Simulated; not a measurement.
Chalcopyrite AgGaSe₂

The numbers are results of HSE06+SOC (PAW), not measurements.

Numerical settings: plane-wave cutoff 460 eV, 6×6×6 k mesh, Fermi–Dirac smearing 0.01 eV, PAW data made under PBE.

Cell: measured lattice: a = b = 5.992 Å, c = 10.883 Å, α = β = γ = 90.00°.

| Property | Value |
|---|---|
| band gap | 1.52 eV |
| smallest direct gap on the k points sampled | 1.52 eV |

Measured, for comparison: band gap 1.83 eV (temperature not stated, no zero-point or thermal correction, direct or pseudo-direct at Γ; as tabulated in Ghosh et al. (2024), arXiv:2401.16805). Computed (rounded) less measured: band gap -0.31 eV.

Note: cell and atoms aren't relaxed at this level (largest force component 0.34 eV/Å, pressure 2.0 GPa).

Static lattice: no zero-point or thermal effects.
